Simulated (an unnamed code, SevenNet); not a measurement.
Rock-salt MgSe: properties by level of theory

Reference values: lattice constant a 5.46 Å (measured, room temperature, not corrected to a static lattice; as tabulated in Lucero et al. (2012), arXiv:1111.4515).

| level (code) | lattice constant a (Å) | bulk modulus B0 (GPa) |
|---|---|---|
| SevenNet-l3i5 | 5.508 | 64.9 |
| PBE0 (unnamed code) | 5.466 | 66.4 |
| r²SCANh (unnamed code) | 5.464 | 67.3 |

Machine-learned potentials (SevenNet-l3i5) are trained on DFT data: a solid inside that data is no test of them.

The unnamed code's density-functional and Hartree–Fock values are scalar-relativistic unless marked +SOC, with PAW data made under PBE.

The unnamed code is an electronic-structure program.
